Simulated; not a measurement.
# C₃H₅ClF₂: one molecule under many settings, part 2 of 2

Gaussian basis; the settings change from run to run.

## Step 7: r2SCAN0/cc-pVDZ

Options: D3(BJ) dispersion.

File in.yaml:

```yaml
crystal:
  periodic: [false, false, false]
  atoms:
    - {symbol: C, position_ang: [0.083418, -0.539354, 1.202463]}
    - {symbol: C, position_ang: [0.594494, 0.011281, -0.101903]}
    - {symbol: F, position_ang: [1.319064, -0.974689, -0.752394]}
    - {symbol: C, position_ang: [-0.496495, 0.427904, -1.069899]}
    - {symbol: F, position_ang: [0.060719, 0.877715, -2.219694]}
    - {symbol: Cl, position_ang: [-1.485921, 1.723217, -0.369162]}
    - {symbol: H, position_ang: [0.925193, -0.919287, 1.782227]}
    - {symbol: H, position_ang: [-0.614796, -1.360878, 1.027220]}
    - {symbol: H, position_ang: [-0.419366, 0.234332, 1.781486]}
    - {symbol: H, position_ang: [1.263482, 0.865005, 0.048632]}
    - {symbol: H, position_ang: [-1.164490, -0.402246, -1.308375]}
basis:
  gaussian: {orbitals: cc-pVDZ}
hamiltonian: {xc: {name: r2SCAN0}, dispersion: d3bj}
output: {forces: true}
```

Launch:

```console
> dft run in.yaml --threads 4 --pin off --events-out ev --progress --plain --max-ram 10444MiB
```

The program printed, cut to the lines that bear on the results:

```text
Warning: the engine holds no damping parameters fitted to this dispersion correction and functional, so the run takes those fitted to r2scan0 beside the three-body term, which d3bj leaves out (hamiltonian.dispersion, under Limitations)
Functional definition: r2SCAN0
  name "r2SCAN0"
  cite "Bursch, Neugebauer, Ehlert & Grimme, J. Chem. Phys. 156, 134105 (2022) doi:10.1063/5.0086040"
  cite "Furness, Kaplan, Ning, Perdew & Sun, J. Phys. Chem. Lett. 11, 8208 (2020) doi:10.1021/acs.jpclett.0c02405"
  cite "Furness, Kaplan, Ning, Perdew & Sun, J. Phys. Chem. Lett. 11, 9248 (2020) doi:10.1021/acs.jpclett.0c03077"
  parent r2scan
[...]
1057 factors; integrals over basis functions are off by at most 9.5e-4 eV
[...]
mean field -21143.44215652 eV, -777.0071677125 hartree, gradient 5.0e-5 eV, S^2 0.000000; 0 other end points of the search recorded, 0 dependent functions left out
[...]
reference -21143.44216257 eV, -777.0071679345 hartree; 29, 29 occupied and 84, 84 virtual orbitals, 1057 factors
[...]
Atom 0 at     0.083418    -0.539354     1.202463 Å, force     0.046705     0.088052    -0.148695 eV/Å
Atom 1 at     0.594494     0.011281    -0.101903 Å, force    -0.053603    -0.074081    -0.008826 eV/Å
Atom 2 at     1.319064    -0.974689    -0.752394 Å, force    -0.090804     0.037506    -0.019415 eV/Å
Atom 3 at    -0.496495     0.427904    -1.069899 Å, force     0.238478    -0.112168    -0.061521 eV/Å
Atom 4 at     0.060719     0.877715    -2.219694 Å, force     0.029121    -0.031708     0.087168 eV/Å
Atom 5 at    -1.485921     1.723217    -0.369162 Å, force    -0.108853     0.157194     0.074835 eV/Å
Atom 6 at     0.925193    -0.919287     1.782227 Å, force     0.105551    -0.053669     0.049976 eV/Å
Atom 7 at    -0.614796    -1.360878     1.027220 Å, force    -0.081145    -0.111926    -0.031379 eV/Å
Atom 8 at    -0.419366     0.234332     1.781486 Å, force    -0.062654     0.089414     0.080305 eV/Å
Atom 9 at     1.263482     0.865005     0.048632 Å, force     0.054920     0.114851     0.003487 eV/Å
Atom 10 at    -1.164490    -0.402246    -1.308375 Å, force    -0.077715    -0.103465    -0.025935 eV/Å
Dipole moment:    -0.099646    -0.142965     0.380325 e Å
```

Run time: 2 s. Hardware: 4 threads of Intel Xeon Platinum 8488C, shared host.

Largest force 0.271 eV/Å, dipole 2.01 D.

## Step 8: B2PLYP/def2-TZVPP

Options: density fitting with def2-universal-jkfit, the search for lower states set to off.

Edit in.yaml of step 7 so:

```diff
@@ -15,4 +15,5 @@
 basis:
-  gaussian: {orbitals: cc-pVDZ}
-hamiltonian: {xc: {name: r2SCAN0}, dispersion: d3bj}
+  gaussian: {orbitals: def2-TZVPP, fitting: {mean_field: def2-universal-jkfit}}
+hamiltonian: {xc: {name: B2PLYP}}
+scf: {lower_state_search: off}
 output: {forces: true}
```

Same command.

The program printed, cut to the lines that bear on the results:

```text
Functional definition: B2PLYP
  name "B2PLYP"
  cite "Grimme, J. Chem. Phys. 124, 034108 (2006) doi:10.1063/1.2148954"
  cite "Becke, Phys. Rev. A 38, 3098 (1988) doi:10.1103/PhysRevA.38.3098"
  cite "Lee, Yang & Parr, Phys. Rev. B 37, 785 (1988) doi:10.1103/PhysRevB.37.785"
[...]
597 factors; integrals over basis functions are off by at most 1.6e0 eV
[...]
mean field -21133.14947636 eV, -776.6289186929 hartree, gradient 6.3e-6 eV, S^2 0.000000; 0 other end points of the search recorded, 0 dependent functions left out
10 core orbitals not correlated: weight in the atoms' cores, before any rotation towards them, 1.000 or more for the frozen orbitals, at most 0.000 for the correlated occupied ones
reference -21133.14963642 eV, -776.6289245750 hartree; 19, 19 occupied and 238, 238 virtual orbitals, 597 factors
second order -38.98797519 eV of doubles, -0.00000000 eV of singles
[...]
Atom 2 at     1.319064    -0.974689    -0.752394 Å, force     0.178256    -0.241085    -0.143032 eV/Å
Atom 3 at    -0.496495     0.427904    -1.069899 Å, force    -0.202212    -0.345921     0.124123 eV/Å
Atom 4 at     0.060719     0.877715    -2.219694 Å, force     0.148675     0.107839    -0.302515 eV/Å
Atom 5 at    -1.485921     1.723217    -0.369162 Å, force    -0.149964     0.190451     0.076884 eV/Å
Atom 6 at     0.925193    -0.919287     1.782227 Å, force    -0.086481     0.032036    -0.059077 eV/Å
Atom 7 at    -0.614796    -1.360878     1.027220 Å, force     0.070837     0.079687     0.016536 eV/Å
Atom 8 at    -0.419366     0.234332     1.781486 Å, force     0.056054    -0.089253    -0.057173 eV/Å
Atom 9 at     1.263482     0.865005     0.048632 Å, force    -0.085957    -0.118810    -0.020226 eV/Å
Atom 10 at    -1.164490    -0.402246    -1.308375 Å, force     0.107120     0.110422     0.027771 eV/Å
Dipole moment:    -0.127050    -0.108996     0.392169 e Å
Checks for a lower state left out: starts, cluster_reference, orbital_swaps, neighbouring_geometries, increment
```

Wall time 7 s (4 threads of Intel Xeon Platinum 8488C, shared host); peak memory 0.69 GiB.

Largest force 0.419 eV/Å, dipole 2.05 D.

## Step 9: PBE/6-31G*

Options: atoms shaken by 0.08 Å, high accuracy.

File in.yaml:

```yaml
crystal:
  periodic: [false, false, false]
  atoms:
    - {symbol: C, position_ang: [0.185351, -0.488438, 1.166589]}
    - {symbol: C, position_ang: [0.701290, -0.065174, -0.079152]}
    - {symbol: F, position_ang: [1.388699, -0.972561, -0.696150]}
    - {symbol: C, position_ang: [-0.516373, 0.424887, -1.163418]}
    - {symbol: F, position_ang: [0.039200, 1.052103, -2.342674]}
    - {symbol: Cl, position_ang: [-1.440045, 1.486921, -0.460716]}
    - {symbol: H, position_ang: [0.812375, -0.993822, 1.893490]}
    - {symbol: H, position_ang: [-0.726959, -1.521251, 1.084514]}
    - {symbol: H, position_ang: [-0.427240, 0.194731, 1.830563]}
    - {symbol: H, position_ang: [1.312328, 0.911008, -0.048014]}
    - {symbol: H, position_ang: [-1.193372, -0.413870, -1.386370]}
basis:
  gaussian: {orbitals: "6-31G*"}
hamiltonian: {xc: {name: PBE}}
accuracy: high
```

The command is unchanged.

The program printed:

```text
Functional definition: PBE
  name "PBE"
  cite "Perdew, Burke & Ernzerhof, Phys. Rev. Lett. 77, 3865 (1996) doi:10.1103/PhysRevLett.77.3865"
  parent pbe
  parameter kappa = 0.804
  parameter beta = 0.06672455060314922
  exchange = pbe_x(kappa = kappa, mu = beta*pi^2/3)
  correlation = pbe_c(beta = beta)
2410 factors; integrals over basis functions are off by at most 4.1e-9 eV
mean field evaluation 1: about -21125.7059 eV, gradient 4.9e1 eV
mean field evaluation 2: about -21118.3276 eV, gradient 7.0e1 eV
mean field evaluation 4: about -21131.1740 eV, gradient 3.7e0 eV
mean field evaluation 8: about -21131.1885 eV, gradient 7.7e-2 eV
mean field evaluation 16: about -21131.1885 eV, gradient 2.8e-5 eV
mean field -21131.18846866 eV, -776.5568529893 hartree, gradient 2.9e-8 eV, S^2 0.000000; 0 other end points of the search recorded, 0 dependent functions left out
reference -21131.18847103 eV, -776.5568530762 hartree; 29, 29 occupied and 75, 75 virtual orbitals, 2410 factors
Total energy: -21131.18847103 eV, -776.5568530762 hartree
```

It took 2.2 s on 4 threads of Intel Xeon Platinum 8488C, shared host.

## Step 10: B3LYP/def2-TZVP

This run has atoms shaken by 0.08 Å, a point charge of 1.00 e beside it, D3(BJ) with three-body dispersion.

File in.yaml:

```yaml
crystal:
  periodic: [false, false, false]
  atoms:
    - {symbol: C, position_ang: [0.001892, -0.440858, 1.244848]}
    - {symbol: C, position_ang: [0.519393, -0.010557, 0.015538]}
    - {symbol: F, position_ang: [1.312789, -1.151084, -0.928229]}
    - {symbol: C, position_ang: [-0.541264, 0.398933, -1.019439]}
    - {symbol: F, position_ang: [0.059732, 0.823800, -2.217347]}
    - {symbol: Cl, position_ang: [-1.531782, 1.704377, -0.292792]}
    - {symbol: H, position_ang: [1.032162, -0.941599, 1.754595]}
    - {symbol: H, position_ang: [-0.605883, -1.318180, 0.977873]}
    - {symbol: H, position_ang: [-0.483193, 0.048524, 1.616677]}
    - {symbol: H, position_ang: [1.466361, 0.689795, -0.148893]}
    - {symbol: H, position_ang: [-1.193704, -0.247961, -1.289860]}
basis:
  gaussian: {orbitals: def2-TZVP, point_charges: [{charge: 1.00, position_ang: [4.109, 0.648, -0.622]}]}
hamiltonian: {xc: {name: B3LYP}, dispersion: d3bjatm}
output: {forces: true}
```

The command is unchanged.

The program printed, cut to the lines that bear on the results:

```text
Functional definition: B3LYP
  name "B3LYP"
  cite "Stephens, Devlin, Chabalowski & Frisch, J. Phys. Chem. 98, 11623 (1994) doi:10.1021/j100096a001"
  cite "Becke, Phys. Rev. A 38, 3098 (1988) doi:10.1103/PhysRevA.38.3098"
  cite "Lee, Yang & Parr, Phys. Rev. B 37, 785 (1988) doi:10.1103/PhysRevB.37.785"
  cite "Vosko, Wilk & Nusair, Can. J. Phys. 58, 1200 (1980) doi:10.1139/p80-159"
[...]
1335 factors; their error is unknown
[...]
mean field -21148.51866529 eV, -777.1937259684 hartree, gradient 4.3e-5 eV, S^2 0.000000; 0 other end points of the search recorded, 0 dependent functions left out
[...]
reference -21148.51891012 eV, -777.1937349661 hartree; 29, 29 occupied and 193, 193 virtual orbitals, 1335 factors
Total energy: -21148.91550736 eV, -777.2083096456 hartree
Atom 0 at     0.001892    -0.440858     1.244848 Å, force    19.104783   -20.850342   -10.739517 eV/Å
Atom 1 at     0.519393    -0.010557     0.015538 Å, force     2.975335     1.492240    -6.670427 eV/Å
Atom 2 at     1.312789    -1.151084    -0.928229 Å, force    -1.291368     1.268015     2.325756 eV/Å
Atom 3 at    -0.541264     0.398933    -1.019439 Å, force     4.731940     4.934849     0.732665 eV/Å
Atom 4 at     0.059732     0.823800    -2.217347 Å, force    -0.286665     0.001174     1.260010 eV/Å
Atom 5 at    -1.531782     1.704377    -0.292792 Å, force     0.200563     0.291858    -0.099613 eV/Å
Atom 6 at     1.032162    -0.941599     1.754595 Å, force    -3.216472     1.527744    -0.235663 eV/Å
Atom 7 at    -0.605883    -1.318180     0.977873 Å, force     0.059571    -0.122698     0.239059 eV/Å
Atom 8 at    -0.483193     0.048524     1.616677 Å, force   -15.793936    17.340088    13.571182 eV/Å
Atom 9 at     1.466361     0.689795    -0.148893 Å, force    -2.346662    -0.813939     1.156669 eV/Å
Atom 10 at    -1.193704    -0.247961    -1.289860 Å, force    -3.958917    -4.888897    -1.396705 eV/Å
Dipole moment:    -0.679767    -0.021669     0.647591 e Å
```

Run time: 2.7 s. Hardware: 4 threads of Intel Xeon Platinum 8488C, shared host.

Largest force 30.250 eV/Å, dipole 4.51 D.

## Step 11: All runs side by side

| level | charge | multiplicity | geometry | functions | energy (eV) | time |
| --- | --- | --- | --- | --- | --- | --- |
| BHLYP/STO-3G | 0 | 1 | relaxed | 39 | -20892.424 | 0.35 s |
| wB97X-V/cc-pVDZ | 1 | 2 | shaken | 113 | -21131.519 | 11 s |
| RPA/def2-SVPD | 0 | 1 | relaxed | 173 | -21115.445 | 3.9 s |
| SVWN5/pcseg-2 | 0 | 1 | scaled | 254 | -21048.467 | 1.4 s |
| B97/aug-cc-pVDZ | 0 | 1 | relaxed, point charge | 187 | -21145.793 | 5.5 s |
| r2SCAN0/cc-pVDZ | 0 | 1 | relaxed | 113 | -21143.514 | 2 s |
| B2PLYP/def2-TZVPP | 0 | 1 | relaxed | 267 | -21143.676 | 7 s |
| PBE/6-31G* | 0 | 1 | shaken | 104 | -21131.188 | 2.2 s |
| B3LYP/def2-TZVP | 0 | 1 | shaken, point charge | 222 | -21148.916 | 2.7 s |

## Step 12: Outcome

What follows sums up all 2 parts.

```
                                         quantity                  value
                                             runs                      9
                                         quickest   BHLYP/STO-3G, 0.35 s
                                          slowest  wB97X-V/cc-pVDZ, 11 s
spread of total energies, same state and geometry               251.3 eV
                  dipole, same state and geometry         2.01 to 2.05 D
```

wB97X-V/cc-pVDZ took 31 times as long as BHLYP/STO-3G. The jobs differ in tasks and options as well as level. Total energies at one charge and spin differ by 251 eV between levels, so only differences within one level mean anything. At the PBE0-D4/def2-TZVP geometry and in the same state, the sound runs without point charges leave forces up to 0.42 eV/Å (B2PLYP/def2-TZVPP), against 2.6 eV/Å where the atoms were moved.
